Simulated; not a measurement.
Question: MgS (rock salt, Fm-3m) is relaxed with DFT-PBEsol with PAW potentials. What lattice parameters of the conventional cell result?

Answer: a = 5.182 Å.

Question: Is it a metal or does it have a gap at this level?

Answer: A gap of 2.73 eV, indirect.

Measured, for comparison: a (Å) 5.188 [static lattice; 0 K; as given in Tamar Goldzak, Xiao Wang, Hong-Zhou Ye et al., The Journal of Chemical Physics (2022), arXiv:2208.04865] against 5.182. The calculation is for a static lattice.

The PBEsol relaxation kept the symmetry of its start.

Potentials: the earlier of the program's two PAW sets. The files were generated under PBE; for other functionals the program regenerates the frozen cores, and for LDA and PBEsol the local potential too.
